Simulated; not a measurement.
# LiH2+ (singlet): B3LYP, wB97X-V, wB97M-V over a scan of the scale of all distances, cc-pVQZ, part 2 of 3

Gaussian basis; cc-pVQZ, all electrons in the functionals. The steps go on from the part before.

**12. wB97X-V, 1.119**

Contents of in.yaml:

```yaml
crystal:
  periodic: [false, false, false]
  atoms:
    - {symbol: Li, position_ang: [0.000000, 0.000000, -0.492060]}
    - {symbol: H, position_ang: [0.000000, 0.421994, 1.694241]}
    - {symbol: H, position_ang: [0.000000, -0.421994, 1.694241]}
basis:
  gaussian: {orbitals: cc-pVQZ}
total_charge: 1
hamiltonian: {xc: {name: wB97X-V}}
```

Run with:

```console
$ dft run in.yaml --threads 1 --pin off --events-out ev --progress --plain --max-ram 2393MiB
```

What it wrote, cut to the lines that bear on the results:

```text
Functional definition: wB97X-V
  name "wB97X-V"
  cite "Mardirossian & Head-Gordon, Phys. Chem. Chem. Phys. 16, 9904 (2014) doi:10.1039/C3CP54374A"
  cite "Becke, J. Chem. Phys. 107, 8554 (1997) doi:10.1063/1.475007"
  cite "Vydrov & Van Voorhis, J. Chem. Phys. 133, 244103 (2010) doi:10.1063/1.3521275"
[...]
      + integral(e_c_pw_opposite_spin*poly(b97_u_opposite, cos0, cos1)) + vv10(b, c)
284 factors; their error is unknown
153 factors; integrals over basis functions are off by at most 4.7e-5 eV
[...]
mean field -230.11427118 eV, -8.4565434889 hartree, gradient 7.8e-5 eV, S^2 0.000000; 0 other end points of the search recorded, 0 dependent functions left out
reference -230.11427009 eV, -8.4565434488 hartree; 2, 2 occupied and 113, 113 virtual orbitals, 284 factors
Total energy: -230.11427009 eV, -8.4565434488 hartree
```

Run time: 2.2 s. Hardware: 1 thread of Intel Xeon at 2.60GHz, shared host.

From 1.000: +3.2 kcal/mol.

**13. wB97X-V, 1.295**

Contents of in.yaml:

```yaml
crystal:
  periodic: [false, false, false]
  atoms:
    - {symbol: Li, position_ang: [0.000000, 0.000000, -0.569453]}
    - {symbol: H, position_ang: [0.000000, 0.488367, 1.960717]}
    - {symbol: H, position_ang: [0.000000, -0.488367, 1.960717]}
basis:
  gaussian: {orbitals: cc-pVQZ}
total_charge: 1
hamiltonian: {xc: {name: wB97X-V}}
```

The command is unchanged.

What it wrote, cut to the lines that bear on the results:

```text
Functional definition: wB97X-V
  name "wB97X-V"
  cite "Mardirossian & Head-Gordon, Phys. Chem. Chem. Phys. 16, 9904 (2014) doi:10.1039/C3CP54374A"
  cite "Becke, J. Chem. Phys. 107, 8554 (1997) doi:10.1063/1.475007"
  cite "Vydrov & Van Voorhis, J. Chem. Phys. 133, 244103 (2010) doi:10.1063/1.3521275"
[...]
      + integral(e_c_pw_opposite_spin*poly(b97_u_opposite, cos0, cos1)) + vv10(b, c)
284 factors; their error is unknown
153 factors; integrals over basis functions are off by at most 4.7e-5 eV
[...]
mean field -229.58450452 eV, -8.4370749232 hartree, gradient 1.0e-5 eV, S^2 0.000000; 0 other end points of the search recorded, 0 dependent functions left out
reference -229.58450330 eV, -8.4370748784 hartree; 2, 2 occupied and 113, 113 virtual orbitals, 284 factors
Total energy: -229.58450330 eV, -8.4370748784 hartree
```

It took 2.1 s on 1 thread of Intel Xeon at 2.60GHz, shared host.

From 1.000: +15.4 kcal/mol.

**14. wB97X-V, 1.490**

Contents of in.yaml:

```yaml
crystal:
  periodic: [false, false, false]
  atoms:
    - {symbol: Li, position_ang: [0.000000, 0.000000, -0.655200]}
    - {symbol: H, position_ang: [0.000000, 0.561904, 2.255960]}
    - {symbol: H, position_ang: [0.000000, -0.561904, 2.255960]}
basis:
  gaussian: {orbitals: cc-pVQZ}
total_charge: 1
hamiltonian: {xc: {name: wB97X-V}}
```

The command is unchanged.

What it wrote, cut to the lines that bear on the results:

```text
Functional definition: wB97X-V
  name "wB97X-V"
  cite "Mardirossian & Head-Gordon, Phys. Chem. Chem. Phys. 16, 9904 (2014) doi:10.1039/C3CP54374A"
  cite "Becke, J. Chem. Phys. 107, 8554 (1997) doi:10.1063/1.475007"
  cite "Vydrov & Van Voorhis, J. Chem. Phys. 133, 244103 (2010) doi:10.1063/1.3521275"
[...]
      + integral(e_c_pw_opposite_spin*poly(b97_u_opposite, cos0, cos1)) + vv10(b, c)
284 factors; their error is unknown
153 factors; integrals over basis functions are off by at most 4.7e-5 eV
[...]
mean field -228.82297355 eV, -8.4090891763 hartree, gradient 9.3e-6 eV, S^2 0.000000; 0 other end points of the search recorded, 0 dependent functions left out
reference -228.82297220 eV, -8.4090891266 hartree; 2, 2 occupied and 113, 113 virtual orbitals, 284 factors
Total energy: -228.82297220 eV, -8.4090891266 hartree
```

Wall time 2.2 s (1 thread of Intel Xeon at 2.60GHz, shared host).

From 1.000: +33.0 kcal/mol.

**15. wB97X-V, 1.763**

Contents of in.yaml:

```yaml
crystal:
  periodic: [false, false, false]
  atoms:
    - {symbol: Li, position_ang: [0.000000, 0.000000, -0.775247]}
    - {symbol: H, position_ang: [0.000000, 0.664857, 2.669301]}
    - {symbol: H, position_ang: [0.000000, -0.664857, 2.669301]}
basis:
  gaussian: {orbitals: cc-pVQZ}
total_charge: 1
magnetization: {spin_polarized: true, initial_magnetization: 0}
hamiltonian: {xc: {name: wB97X-V}}
```

Launched as before.

What it wrote, cut to the lines that bear on the results:

```text
Functional definition: wB97X-V
  name "wB97X-V"
  cite "Mardirossian & Head-Gordon, Phys. Chem. Chem. Phys. 16, 9904 (2014) doi:10.1039/C3CP54374A"
  cite "Becke, J. Chem. Phys. 107, 8554 (1997) doi:10.1063/1.475007"
  cite "Vydrov & Van Voorhis, J. Chem. Phys. 133, 244103 (2010) doi:10.1063/1.3521275"
[...]
      + integral(e_c_pw_opposite_spin*poly(b97_u_opposite, cos0, cos1)) + vv10(b, c)
284 factors; their error is unknown
153 factors; integrals over basis functions are off by at most 4.8e-5 eV
[...]
mean field -227.71748836 eV, -8.3684633449 hartree, gradient 1.8e-5 eV, S^2 0.000000; 0 other end points of the search recorded, 0 dependent functions left out
reference -227.71748684 eV, -8.3684632889 hartree; 2, 2 occupied and 113, 113 virtual orbitals, 284 factors
Total energy: -227.71748684 eV, -8.3684632889 hartree
```

Wall time 4 s (1 thread of Intel Xeon at 2.60GHz, shared host).

From the report: ⟨S²⟩ of the determinant 0.000 (pure singlet: 0.00).

From 1.000: +58.5 kcal/mol.

**16. wB97X-V, 2.038**

Contents of in.yaml:

```yaml
crystal:
  periodic: [false, false, false]
  atoms:
    - {symbol: Li, position_ang: [0.000000, 0.000000, -0.896173]}
    - {symbol: H, position_ang: [0.000000, 0.768564, 3.085669]}
    - {symbol: H, position_ang: [0.000000, -0.768564, 3.085669]}
basis:
  gaussian: {orbitals: cc-pVQZ}
total_charge: 1
magnetization: {spin_polarized: true, initial_magnetization: 0}
hamiltonian: {xc: {name: wB97X-V}}
```

The command is unchanged.

What it wrote, cut to the lines that bear on the results:

```text
Functional definition: wB97X-V
  name "wB97X-V"
  cite "Mardirossian & Head-Gordon, Phys. Chem. Chem. Phys. 16, 9904 (2014) doi:10.1039/C3CP54374A"
  cite "Becke, J. Chem. Phys. 107, 8554 (1997) doi:10.1063/1.475007"
  cite "Vydrov & Van Voorhis, J. Chem. Phys. 133, 244103 (2010) doi:10.1063/1.3521275"
[...]
      + integral(e_c_pw_opposite_spin*poly(b97_u_opposite, cos0, cos1)) + vv10(b, c)
284 factors; their error is unknown
153 factors; integrals over basis functions are off by at most 4.9e-5 eV
[...]
mean field -226.68779548 eV, -8.3306228295 hartree, gradient 7.2e-6 eV, S^2 0.000000; 1 other end points of the search recorded, 0 dependent functions left out
reference -226.68779382 eV, -8.3306227685 hartree; 2, 2 occupied and 113, 113 virtual orbitals, 284 factors
Total energy: -226.68779382 eV, -8.3306227685 hartree
```

Wall time 8 s (1 thread of Intel Xeon at 2.60GHz, shared host).

From the report: ⟨S²⟩ of the determinant 0.000 (pure singlet: 0.00).

From 1.000: +82.2 kcal/mol.

**17. wB97X-V, 2.440**

Contents of in.yaml:

```yaml
crystal:
  periodic: [false, false, false]
  atoms:
    - {symbol: Li, position_ang: [0.000000, 0.000000, -1.072945]}
    - {symbol: H, position_ang: [0.000000, 0.920165, 3.694324]}
    - {symbol: H, position_ang: [0.000000, -0.920165, 3.694324]}
basis:
  gaussian: {orbitals: cc-pVQZ}
total_charge: 1
magnetization: {spin_polarized: true, initial_magnetization: 0}
hamiltonian: {xc: {name: wB97X-V}}
```

The command is unchanged.

What it wrote, cut to the lines that bear on the results:

```text
Functional definition: wB97X-V
  name "wB97X-V"
  cite "Mardirossian & Head-Gordon, Phys. Chem. Chem. Phys. 16, 9904 (2014) doi:10.1039/C3CP54374A"
  cite "Becke, J. Chem. Phys. 107, 8554 (1997) doi:10.1063/1.475007"
  cite "Vydrov & Van Voorhis, J. Chem. Phys. 133, 244103 (2010) doi:10.1063/1.3521275"
[...]
      + integral(e_c_pw_opposite_spin*poly(b97_u_opposite, cos0, cos1)) + vv10(b, c)
284 factors; their error is unknown
153 factors; integrals over basis functions are off by at most 4.9e-5 eV
[...]
mean field -225.78380799 eV, -8.2974019018 hartree, gradient 1.1e-5 eV, S^2 0.616904; 4 other end points of the search recorded, 0 dependent functions left out
reference -225.78380823 eV, -8.2974019105 hartree; 2, 2 occupied and 113, 113 virtual orbitals, 284 factors
Total energy: -225.78380823 eV, -8.2974019105 hartree
```

It took 11 s on 1 thread of Intel Xeon at 2.60GHz, shared host.

From the report: ⟨S²⟩ of the determinant 0.617 (pure singlet: 0.00). The determinant of wB97X-V (⟨S²⟩ 0.62) is far from a pure spin state, so its energy mixes those of several spin states; that is harmless only where they are near-degenerate.

From 1.000: +103.1 kcal/mol.

**18. wB97M-V, 0.864**

Contents of in.yaml:

```yaml
crystal:
  periodic: [false, false, false]
  atoms:
    - {symbol: Li, position_ang: [0.000000, 0.000000, -0.379928]}
    - {symbol: H, position_ang: [0.000000, 0.325829, 1.308154]}
    - {symbol: H, position_ang: [0.000000, -0.325829, 1.308154]}
basis:
  gaussian: {orbitals: cc-pVQZ}
total_charge: 1
hamiltonian: {xc: {name: wB97M-V}}
output: {orbitals: {seedname: orbitals}}
```

Same command.

What it wrote, cut to the lines that bear on the results:

```text
Functional definition: wB97M-V
  name "wB97M-V"
  cite "Mardirossian & Head-Gordon, J. Chem. Phys. 144, 214110 (2016) doi:10.1063/1.4952647"
  cite "Becke, J. Chem. Phys. 107, 8554 (1997) doi:10.1063/1.475007"
  cite "Vydrov & Van Voorhis, J. Chem. Phys. 133, 244103 (2010) doi:10.1063/1.3521275"
  # Of w^i u^j: cxij and so on, Table III.
[...]
  gx(w, u) = 1 - cx + cx01*u + cx10*w
[...]
      + integral(e_c_pw_mod_opposite_spin*gos(b97_w_opposite, b97_u_opposite)) + vv10(b, c)
284 factors; their error is unknown
153 factors; integrals over basis functions are off by at most 4.5e-5 eV
[...]
mean field -229.57647370 eV, -8.4367797961 hartree, gradient 7.7e-5 eV, S^2 0.000000; 0 other end points of the search recorded, 0 dependent functions left out
reference -229.57649712 eV, -8.4367806568 hartree; 2, 2 occupied and 113, 113 virtual orbitals, 284 factors
Total energy: -229.57649712 eV, -8.4367806568 hartree
```

Run time: 2.2 s. Hardware: 1 thread of Intel Xeon at 2.60GHz, shared host.

**19. wB97M-V, 1.000**

Contents of in.yaml:

```yaml
crystal:
  periodic: [false, false, false]
  atoms:
    - {symbol: Li, position_ang: [0.000000, 0.000000, -0.439732]}
    - {symbol: H, position_ang: [0.000000, 0.377117, 1.514067]}
    - {symbol: H, position_ang: [0.000000, -0.377117, 1.514067]}
basis:
  gaussian: {orbitals: cc-pVQZ}
total_charge: 1
hamiltonian: {xc: {name: wB97M-V}}
output: {forces: true, orbitals: {seedname: orbitals}}
```

Same command.

What it wrote, cut to the lines that bear on the results:

```text
Functional definition: wB97M-V
  name "wB97M-V"
  cite "Mardirossian & Head-Gordon, J. Chem. Phys. 144, 214110 (2016) doi:10.1063/1.4952647"
  cite "Becke, J. Chem. Phys. 107, 8554 (1997) doi:10.1063/1.475007"
  cite "Vydrov & Van Voorhis, J. Chem. Phys. 133, 244103 (2010) doi:10.1063/1.3521275"
  # Of w^i u^j: cxij and so on, Table III.
[...]
  gx(w, u) = 1 - cx + cx01*u + cx10*w
[...]
reference -229.87913221 eV, -8.4479022910 hartree; 2, 2 occupied and 113, 113 virtual orbitals, 284 factors
Total energy: -229.87913221 eV, -8.4479022910 hartree
Atom 0 at     0.000000     0.000000    -0.439732 Å, force     0.000000    -0.000000    -0.083782 eV/Å
Atom 1 at     0.000000     0.377117     1.514067 Å, force     0.000000    -0.220517     0.041891 eV/Å
Atom 2 at     0.000000    -0.377117     1.514067 Å, force    -0.000000     0.220517     0.041891 eV/Å
Dipole moment:     0.000000    -0.000000    -0.627351 e Å
```

It took 2.6 s on 1 thread of Intel Xeon at 2.60GHz, shared host.

**20. wB97M-V, 1.119**

Contents of in.yaml:

```yaml
crystal:
  periodic: [false, false, false]
  atoms:
    - {symbol: Li, position_ang: [0.000000, 0.000000, -0.492060]}
    - {symbol: H, position_ang: [0.000000, 0.421994, 1.694241]}
    - {symbol: H, position_ang: [0.000000, -0.421994, 1.694241]}
basis:
  gaussian: {orbitals: cc-pVQZ}
total_charge: 1
hamiltonian: {xc: {name: wB97M-V}}
output: {forces: true, orbitals: {seedname: orbitals}}
```

Launched as before.

What it wrote:

```text
Functional definition: wB97M-V
  name "wB97M-V"
  cite "Mardirossian & Head-Gordon, J. Chem. Phys. 144, 214110 (2016) doi:10.1063/1.4952647"
  cite "Becke, J. Chem. Phys. 107, 8554 (1997) doi:10.1063/1.475007"
  cite "Vydrov & Van Voorhis, J. Chem. Phys. 133, 244103 (2010) doi:10.1063/1.3521275"
  # Of w^i u^j: cxij and so on, Table III.
  parameter omega = 0.3/bohr
  parameter cx = 0.15
  parameter cx01 = 1.007
  parameter cx10 = 0.259
  parameter css00 = 0.443
  parameter css04 = -1.437
  parameter css10 = -4.535
  parameter css20 = -3.390
  parameter css43 = 4.278
  parameter cos00 = 1.000
  parameter cos10 = 1.358
  parameter cos20 = 2.924
  parameter cos21 = -8.812
  parameter cos60 = -1.390
  parameter cos61 = 9.142
  parameter b = 6.0
  parameter c = 0.01
  gx(w, u) = 1 - cx + cx01*u + cx10*w
  gss(w, u) = css00 + css04*u^4 + css10*w + css20*w^2 + css43*w^4*u^3
  gos(w, u) = cos00 + cos10*w + (cos20 + cos21*u)*w^2 + (cos60 + cos61*u)*w^6
  exchange = spin_sum(e_x_unif_sr(omega)*gx(b97_w, b97_u_x)) + cx*exact_x_sr(omega) + exact_x_lr(omega)
  correlation = spin_sum(e_c_pw_mod_same_spin*gss(b97_w, b97_u_same))
      + integral(e_c_pw_mod_opposite_spin*gos(b97_w_opposite, b97_u_opposite)) + vv10(b, c)
284 factors; their error is unknown
153 factors; integrals over basis functions are off by at most 4.7e-5 eV
mean field evaluation 1: about -229.4687 eV, gradient 9.4e0 eV
mean field evaluation 2: about -229.7403 eV, gradient 9.1e-1 eV
mean field evaluation 4: about -229.7420 eV, gradient 1.6e-1 eV
mean field evaluation 8: about -229.7345 eV, gradient 8.8e-4 eV
mean field -229.73447650 eV, -8.4425862916 hartree, gradient 1.6e-5 eV, S^2 0.000000; 0 other end points of the search recorded, 0 dependent functions left out
the calculation of the forces begins
reference -229.73450515 eV, -8.4425873447 hartree; 2, 2 occupied and 113, 113 virtual orbitals, 284 factors
Total energy: -229.73450515 eV, -8.4425873447 hartree
Atom 0 at     0.000000     0.000000    -0.492060 Å, force    -0.000000    -0.000000     0.164013 eV/Å
Atom 1 at     0.000000     0.421994     1.694241 Å, force     0.000000    -2.477393    -0.082007 eV/Å
Atom 2 at     0.000000    -0.421994     1.694241 Å, force    -0.000000     2.477393    -0.082007 eV/Å
Dipole moment:    -0.000000     0.000000    -0.714318 e Å
```

Wall time 2.5 s (1 thread of Intel Xeon at 2.60GHz, shared host).

From 1.000: +3.3 kcal/mol.

[end of part 2 of 3]
